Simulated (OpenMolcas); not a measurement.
**A workflow on SO2 (sulfur dioxide)**

Wanted: the energy (UHF/STO-3G), then a single-point energy (CASSCF(4,4)/STO-3G), then a single-point energy (CASPT2(4,4)/STO-3G), then the energy (SC-NEVPT2(4,4)/STO-3G), then the energy (MRCI(4,4)/STO-3G) of SO2 (sulfur dioxide). 

The results are computed with OpenMolcas 26.06.

3 further runs of the same task are left out: 3 that didn't finish.

**What is known from experiment.**

In its ground state SO$_2$ is a bent molecule with two equivalent, short S–O bonds of multiple-bond character, whose motions are a symmetric stretch $\nu_1$, a bend $\nu_2$ and an antisymmetric stretch $\nu_3$.

For the ground state, FTIR absorption of 1000 µL/L SO$_2$ in SF$_6$ at about atmospheric pressure has its characteristic peak at $1360$ cm$^{-1}$ [2]. The source calls this the symmetrical stretch [2], but the position is that of $\nu_3$; $\nu_1$ lies well below it. The monomer in its stable site in solid argon at 10 K has $\nu_3$ at $1355.0$ cm$^{-1}$ [3], and the small difference may come from the matrix.

Most of the values here are for the excited $\tilde{C}\,^1B_2$ state. Its 0–0 origin, from rotationally resolved UV spectra of earlier work, is $42573.450 \pm 0.004$ cm$^{-1}$ (uncertainties for this state are $2\sigma$) [1]. This origin includes the change in zero-point energy, which puts it roughly 700 cm$^{-1}$ below the difference between the potential minima. The same earlier work gives $\nu_2 = 377.483 \pm 0.004$ cm$^{-1}$, and a Coriolis-deperturbed fit based on earlier data gives $\nu_1 = 960.047 \pm 0.019$ cm$^{-1}$ [1].

IR-UV double resonance fluorescence in a supersonic jet places the $\nu_3$ fundamental at $212.576 \pm 0.006$ cm$^{-1}$ and the deperturbed levels $(0,0,3)$ and $(0,0,5)$ at $890.943 \pm 0.011$ and $1595.795 \pm 0.013$ cm$^{-1}$ [1]. The step from one to three quanta is thus 678 cm$^{-1}$, more than three times the fundamental, so no harmonic ladder describes this mode. Combination levels include $(0,1,1)$ at $582.196 \pm 0.010$ cm$^{-1}$, also deperturbed, and $(1,0,1)$ at $1261.311 \pm 0.007$ cm$^{-1}$ [1].

The effective rotational constants of the $\tilde{C}$ zero-point level, again from earlier work, are $A = 1.15050 \pm 0.00009$, $B = 0.34751 \pm 0.00005$ and $C = 0.26537 \pm 0.00004$ cm$^{-1}$ [1]. With one quantum of $\nu_3$ they become $1.1474 \pm 0.0016$, $0.3444 \pm 0.0005$ and $0.2614 \pm 0.0004$ cm$^{-1}$ [1].

In the absorption band between 190 and 220 nm, trace SO$_2$ in SF$_6$ has a peak at $205.79$ nm, located from the common zero of first-derivative spectra taken with an excimer lamp [4]. It is a single vibronic feature and not a vertical excitation energy.

Double ionisation of an effusive jet by $40.81$ eV photons, followed by electron and ion coincidences, yields O$_2^+$ + S$^+$ with an onset at about $35.3$ eV and peak intensity at about $36.2$ eV [5]. The channel arises from dication states in the region of $^3B_1$, $^1B_1$ and $^1B_2$, and its onset is well above the thermodynamic threshold for ground-state products [5].

Sources

[1] "Observation of b$_2$ symmetry vibrational levels of the SO$_2$ $\tilde{\mbox{C}}$ $^1$B$_2$ state: Vibrational level staggering, Coriolis interactions, and rotation-vibration constants" (2016, arXiv:1604.06817)
[2] "Electrochemical and Infrared Absorption Spectroscopy Detection of SF6 Decomposition Products" (2017, doi:10.3390/s17112627)
[3] "Structure and IR Spectroscopic Properties of HNCO Complexes with SO2 Isolated in Solid Argon" (2021, doi:10.3390/molecules26216441)
[4] "Application of Excimer Lamp in Quantitative Detection of SF6 Decomposition Component SO2" (2021, doi:10.3390/s21248165)
[5] "Abiotic molecular oxygen production -- ionic pathway from sulphur dioxide" (2021, arXiv:2108.12672)

The runs below aren't set against these values.

### Step 1. The molecule

SO2: 3 atoms, total charge 0, spin state singlet. As SMILES, `O=S=O`. The O1–S2 distance was set to 2.151 Å, away from the relaxed value.

Bond lengths: S2–O3 1.434 Å. A long bond or contact: O1–S2 2.151 Å.

### Step 2. A single-point energy at UHF/STO-3G (run 1)

coord.xyz reads:

```xyz
3

O     -1.595421     0.758776    -0.785636
S      0.280030     0.371410     0.194090
O      0.690220    -1.001060     0.264960
```

step1.input reads:

```
&gateway
 baslib=$CurrDir
 coord=coord.xyz
 basis=STO-3G
 group=NoSym

&seward

&scf
 uhf
 scramble=0.25
 prorbitals=1 1
```

The basis set STO-3G is read from a file made from the Basis Set Exchange's data (not shown).

Command:

```sh
$ export MOLCAS_MEM=1860
$ pymolcas step1.input > step1.log
```

The log of the run:

```text
--- Start Module: gateway ---
[...]
--- Stop Module: gateway /rc=_RC_ALL_IS_WELL_ ---
--- Start Module: seward ---
[...]
      Basis functions           19
--- Stop Module: seward /rc=_RC_ALL_IS_WELL_ ---
--- Start Module: scf ---
[...]
       Convergence after  67 Iterations
[...]
::    Total SCF energy                               -540.7390108152
[...]
      Total spin, S                                     0.9362086077
[...]
      Total electronic charge=   32.000000
      Total            charge=   -0.000000
[...]
      Dipole Moment (debye):
      Origin of the operator (angstrom)=   -0.0864    0.1251   -0.0332
                   X=  2.3543E-03               Y=  6.0297E-01               Z=  6.8434E-02           Total=  6.0685E-01
      Quadrupole Moment (debye*angstrom):
[...]
--- Stop Module: scf /rc=_RC_ALL_IS_WELL_ ---
[...]
```

It took 2.7 s on 1 thread of Arm Neoverse V2, shared host; peak memory 0.37 GiB.

### Step 3. A single-point energy at CASSCF(4,4)/STO-3G (run 2)

coord.xyz is that of step 2.

step2.inp reads:

```
* O2S CASSCF

&GATEWAY
 BASLIB = $CurrDir
 COORD = coord.xyz
 BASIS = STO-3G
 GROUP = NoSym

&SEWARD

&RASSCF
 FILEORB = $CurrDir/step1.UnaOrb
 SPIN = 1
 NACTEL = 4 0 0
 INACTIVE = 14
 RAS2 = 4
 ORBLISTING = Nothing
 ORBAPPEAR = Compact
```

The basis set STO-3G is read from a file made from the Basis Set Exchange's data (not shown).

Command:

```sh
$ export MOLCAS_MEM=1860
$ pymolcas step2.inp > step2.log
```

The log of the run:

```text
--- Start Module: gateway ---
[...]
--- Stop Module: gateway /rc=_RC_ALL_IS_WELL_ ---
--- Start Module: seward ---
[...]
      Basis functions           19
--- Stop Module: seward /rc=_RC_ALL_IS_WELL_ ---
--- Start Module: rasscf ---
[...]
      Number of active orbitals                  4
[...]
      Spin quantum number                      0.0
[...]
      Active orbitals                            4
[...]
      Number of CSFs                            20
[...]
      Number of root(s) required                 1
[...]
      Convergence after 19 iterations
[...]
      printout of CI-coefficients larger than  0.05 for root  1
      energy=    -540.758329
      conf/sym  1111     Coeff  Weight
             1  2200   0.67754 0.45906
             6  2020  -0.55669 0.30991
            10  udud   0.27136 0.07364
            14  0202  -0.27865 0.07765
            15  uudd  -0.11664 0.01360
            20  0022   0.25682 0.06596
      Natural orbitals and occupation numbers for root  1
      sym 1:   1.625331   1.160820   0.839193   0.374656
      ************************************************************************************************************************
      *                                                    Final results                                                     *
[...]
::    RASSCF root number  1 Total energy:   -540.75832884
[...]
      Total electronic charge=   32.000000
      Total            charge=   -0.000000
[...]
      Dipole Moment (debye):
      Origin of the operator (angstrom)=   -0.0864    0.1251   -0.0332
                   X=  2.1732E-02               Y=  6.0814E-01               Z=  7.9580E-02           Total=  6.1371E-01
      Quadrupole Moment (debye*angstrom):
[...]
--- Stop Module: rasscf /rc=_RC_ALL_IS_WELL_ ---
[...]
```

Wall time 1.8 s (1 thread of Arm Neoverse V2, shared host); peak memory 0.37 GiB.

### Step 4. A single-point energy at CASPT2(4,4)/STO-3G (run 3)

coord.xyz is that of step 3.

step3.input reads:

```
* O2S CASPT2
>>> EXPORT MOLCAS_PRINT=2
&gateway
baslib
$CurrDir
coord
coord.xyz
basis
STO-3G
group
NoSym
&seward
&rasscf
fileorb
$CurrDir/step2.RasOrb
spin
1
nactel
4 0 0
inactive
14
ras2
4
orblisting
Nothing
orbappear
Compact
&caspt2
imaginary
0.1
frozen
7
```

The basis set STO-3G is read from a file made from the Basis Set Exchange's data (not shown).

Command:

```sh
$ export MOLCAS_MEM=1860
$ pymolcas step3.input > step3.log
```

The log of the run:

```text
--- Start Module: gateway ---

                                              &GATEWAY

                       available to each process: 1.9 GB of memory, 1 thread

 Basis Set     1 Label: O.STO-3G
 Basis set is read from library:.
 basistype.tbl is not found

 Basis Set     2 Label: S.STO-3G
 Basis set is read from library:.
 basistype.tbl is not found

 Basis Set     3 Label: O.STO-3G
 Basis set is read from library:.
 basistype.tbl is not found

++    Symmetry information:
      ---------------------

                    Character Table for C1

                             E
                    a        1  x, y, xy, Rz, z, xz, Ry, yz, Rx, I
--

++    Basis set information:
      ----------------------

      Basis set label: O.STO-3G.........

[... 116 lines left out ...]
      Nuclear repulsion energy =   89.74801994
[... 85 lines left out ...]
      Note: transformation to natural orbitals
[... 4 lines left out ...]
      conf/sym  1111     Coeff  Weight
[... 14 lines left out ...]
++    Final optimization conditions:
[... 16 lines left out ...]
::    RASSCF root number  1 Total energy:   -540.75832884
[... 42 lines left out ...]
      Natural orbitals for root   1 are written to the RASORB.1 file
[... 53 lines left out ...]
      Imaginary shift                            0.10
[... 11 lines left out ...]
++ CASPT2 computation for group   1

********************************************************************************
 Multi-State initialization phase begins for group   1
--------------------------------------------------------------------------------
********************************************************************************
 Compute H0 matrices for state    1
--------------------------------------------------------------------------------
--------------------------------------------------------------------------------
 H0 matrices have been computed.

********************************************************************************
  CASPT2 EQUATION SOLUTION
--------------------------------------------------------------------------------
 Invalid disk address                    -8
 I/O error in DaFile_checkarg
 Unit =                    45

--- Stop Module: caspt2 /rc=-6 ---

.########################.
.# Non-zero return code #.
.########################.

    Timing: Wall=1.35 User=0.97 System=0.37
```

Run time: 1.6 s. Hardware: 1 thread of Arm Neoverse V2, shared host; peak memory 0.37 GiB.

The program stopped with an error.

### Step 5. A single-point energy at SC-NEVPT2(4,4)/STO-3G (run 4)

coord.xyz is that of step 4.

step4.inp reads:

```
>>> EXPORT MOLCAS_PRINT=2

&GATEWAY
 BASLIB
 $CurrDir
 COORD
 coord.xyz
 BASIS
 STO-3G
 GROUP
 NoSym

&SEWARD

&RASSCF
 FILEORB
 $CurrDir/step2.RasOrb
 SPIN
 1
 NACTEL
 4 0 0
 INACTIVE
 14
 RAS2
 4
 ORBLISTING
 Nothing
 ORBAPPEAR
 Compact

&CASPT2
 SC-NEVPT2
 FROZEN
 7
```

The basis set STO-3G is read from a file made from the Basis Set Exchange's data (not shown).

Command:

```sh
$ export MOLCAS_MEM=1860
$ pymolcas step4.inp > step4.log
```

The log of the run:

```text
--- Start Module: gateway ---
[...]
--- Stop Module: gateway /rc=_RC_ALL_IS_WELL_ ---
[...]
      Basis functions           19
[...]
--- Start Module: rasscf ---
[...]
      Number of active orbitals                  4
[...]
      Spin quantum number                      0.0
[...]
      Active orbitals                            4
[...]
      Number of CSFs                            20
[...]
      Number of root(s) required                 1
[...]
      Convergence after  4 iterations
[...]
      printout of CI-coefficients larger than  0.05 for root  1
      energy=    -540.758329
      conf/sym  1111     Coeff  Weight
             1  2200   0.67754 0.45906
             6  2020  -0.55669 0.30991
            10  udud   0.27136 0.07364
            14  0202  -0.27865 0.07765
            15  uudd  -0.11664 0.01360
            20  0022   0.25682 0.06596
      Natural orbitals and occupation numbers for root  1
      sym 1:   1.625330   1.160821   0.839192   0.374657
      ************************************************************************************************************************
      *                                                    Final results                                                     *
[...]
::    RASSCF root number  1 Total energy:   -540.75832884
[...]
      Total electronic charge=   32.000000
      Total            charge=   -0.000000
[...]
      Dipole Moment (debye):
      Origin of the operator (angstrom)=   -0.0864    0.1251   -0.0332
                   X=  2.1740E-02               Y=  6.0815E-01               Z=  7.9584E-02           Total=  6.1372E-01
      Quadrupole Moment (debye*angstrom):
[...]
--- Stop Module: rasscf /rc=_RC_ALL_IS_WELL_ ---
--- Start Module: caspt2 ---
[...]
 ###    WARNING: User changed nr of frozen orbitals.                         ###
 ###############################################################################
[...]
      E2 (Variational):          -0.0508870522
[...]
      E2 (Variational):          -0.0507277777
      Total energy:            -540.8090566197
[...]
      Reference weight:           0.97540
[...]
::    SC-NEVPT2 Root  1     Total energy:   -540.80905662
[...]
--- Stop Module: caspt2 /rc=_RC_ALL_IS_WELL_ ---
[...]
```

Wall time 1.6 s (1 thread of Arm Neoverse V2, shared host); peak memory 0.37 GiB.

### Step 6. A single-point energy at MRCI(4,4)/STO-3G (run 5)

coord.xyz is that of step 5.

step5.input reads:

```
* O2S MRCI

&GATEWAY
 BASLIB = $CurrDir
 COORD = coord.xyz
 BASIS = STO-3G
 GROUP = NoSym

&SEWARD

&RASSCF
 FILEORB = $CurrDir/step2.RasOrb
 SPIN = 1
 NACTEL = 4 0 0
 INACTIVE = 14
 RAS2 = 4
 ORBLISTING = Nothing
 ORBAPPEAR = Compact

&MOTRA
 LUMORB
 FROZEN = 7

&GUGA
 ELECTRONS = 18
 SPIN = 1
 INACTIVE = 7
 ACTIVE = 4
 CIALL = 1

&MRCI
 SDCI
```

The basis set STO-3G is read from a file made from the Basis Set Exchange's data (not shown).

Command:

```sh
$ export MOLCAS_MEM=1860
$ pymolcas step5.input > step5.log
```

The log of the run:

```text
--- Start Module: gateway ---
[...]
--- Stop Module: gateway /rc=_RC_ALL_IS_WELL_ ---
[...]
      Basis functions           19
[...]
      Number of active orbitals                  4
[...]
      Spin quantum number                      0.0
[...]
      Active orbitals                            4
[...]
      Number of CSFs                            20
[...]
      Number of root(s) required                 1
[...]
      Convergence after  4 iterations
[...]
      printout of CI-coefficients larger than  0.05 for root  1
      energy=    -540.758329
      conf/sym  1111     Coeff  Weight
             1  2200   0.67754 0.45906
             6  2020  -0.55669 0.30991
            10  udud   0.27136 0.07364
            14  0202  -0.27865 0.07765
            15  uudd  -0.11664 0.01360
            20  0022   0.25682 0.06596
      Natural orbitals and occupation numbers for root  1
      sym 1:   1.625330   1.160821   0.839192   0.374657
      ************************************************************************************************************************
      *                                                    Final results                                                     *
[...]
::    RASSCF root number  1 Total energy:   -540.75832884
[...]
      Dipole Moment (debye):
      Origin of the operator (angstrom)=   -0.0864    0.1251   -0.0332
                   X=  2.1740E-02               Y=  6.0815E-01               Z=  7.9584E-02           Total=  6.1372E-01
      Quadrupole Moment (debye*angstrom):
[...]
      *** WARNING: Default frozen orbitals is overwritten by user input.
      *** Default values:   7
[...]
--- Start Module: guga ---
[...]
--- Stop Module: guga /rc=_RC_ALL_IS_WELL_ ---
--- Start Module: mrci ---
[...]
       (But an ACPF correction will be computed)
       USE THE DEFAULT ACPF G-VALUE GFAC=  0.11111111111111110
[...]
                      CI ENERGY:  -540.83372838
[...]
                ACPF CORRECTION:    -0.00741995
[...]
      Total electronic charge=   32.000000
      Total            charge=   -0.000000
[...]
     ACPF CORRECTION:     -0.00741995
[...]
  CI State   1     Total energy:   -540.83372838     QDav:     -0.00845140     QACPF:     -0.00741995
[...]
--- Stop Module: mrci /rc=_RC_ALL_IS_WELL_ ---
[...]
```

Wall time 3.3 s (1 thread of Arm Neoverse V2, shared host); peak memory 0.37 GiB.

### Step 7. Outcome

| quantity | value |
| --- | --- |
| run 1, UHF/STO-3G: total energy | -540.73901 Eh |
| run 1, UHF/STO-3G: dipole moment | 0.61 D |
| run 1, UHF/STO-3G: HOMO energy | -7.62 eV |
| run 1, UHF/STO-3G: LUMO energy | 6.81 eV |
| run 1, UHF/STO-3G: HOMO–LUMO gap | 14.43 eV |
| run 1, UHF/STO-3G: ⟨S²⟩ | 1.813 |
| run 2, CASSCF(4,4)/STO-3G: total energy | -540.75833 Eh |
| run 2, CASSCF(4,4)/STO-3G: dipole moment (CASSCF density) | 0.61 D |
| run 4, SC-NEVPT2(4,4)/STO-3G: total energy | -540.80906 Eh |
| run 4, SC-NEVPT2(4,4)/STO-3G: dipole moment (CASSCF density) | 0.61 D |
| run 5, MRCI(4,4)/STO-3G: total energy | -540.83373 Eh |
| run 5, MRCI(4,4)/STO-3G: dipole moment (CASSCF density) | 0.61 D |
| run 3, CASPT2(4,4)/STO-3G | no result (crashed) |

**Reading.** ⟨S²⟩ (run 1, UHF/STO-3G) is 1.81 where a pure singlet has 0.00: the reference is spin-contaminated. Mulliken charges (run 1, UHF/STO-3G) run from -0.28 on O3 to +0.32 on S2. Mulliken charges (run 2, CASSCF(4,4)/STO-3G) run from -0.29 on O3 to +0.34 on S2. Mulliken charges (run 5, MRCI(4,4)/STO-3G) of the CASSCF density run from -0.29 on O3 to +0.34 on S2. 1 of the 5 runs did not end normally.
